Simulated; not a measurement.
### Question
KI (rock salt, space group No. 225) is relaxed with PBE (plane waves, PAW). What lattice parameters of the conventional cell result?

### Answer
a = 7.182 Å.

### Question
Is it a metal or does it have a gap at this level?

### Answer
A gap of 3.86 eV, direct.

Measured, for comparison: gap (eV) 6.10 [temperature not stated; as given in arXiv:cond-mat/9809176] against 3.86. The calculation is for a static lattice.

Space group Fm-3m (rock salt). The PBE relaxation kept the symmetry of its start; phonons on a q-mesh show no instability. Spin–orbit coupling is left out.

Potentials: the later of the program's two PAW sets.
